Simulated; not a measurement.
We consider chalcopyrite CdSnP2, described by PBEsol-D3(BJ) (PAW).

Settings: plane-wave cutoff 520 eV, 8×8×8 k mesh, Fermi–Dirac smearing 0.01 eV, scalar-relativistic PAW data made under PBE.

Shape and atoms are relaxed at each volume.

The direct gap at Γ against volume; x = 100 ln(V/24.319 Å³). One gap is withheld.

| V (Å³/atom) | x | gap (eV) |
|---|---|---|
| 23.346 | -4.08 | ? |
| 23.833 | -2.02 | 0.578 |
| 24.319 | 0.00 | 0.488 |
| 24.806 | 1.98 | 0.400 |
| 25.292 | 3.92 | 0.314 |

Fit a straight line to the rows shown, give the volume deformation potential and predict the withheld gap.

Means of the 4 rows: x̄ = 0.970, ȳ = 0.4450 eV. Σ(x − x̄)(y − ȳ) = -0.8713 and Σ(x − x̄)² = 19.604, so the slope is -0.0444 eV per unit of x, and dE_g/d ln V = -4.4 eV. At x = -4.08: 0.4450 + (-0.0444) × (-4.08 − (0.970)) = 0.669 eV. The run gives 0.671 eV, 0.002 eV above the line.

Measured, for comparison: band gap 1.17 eV (temperature not stated, no zero-point or thermal correction, direct or pseudo-direct at Γ; as tabulated in Ghosh et al. (2024), arXiv:2401.16805).

Spin–orbit coupling is not included.

Note: the relaxation could not lower the start's symmetry, so the cell can be a saddle point above a distorted one; the bulk modulus comes from volumes at which shape and atoms were relaxed.
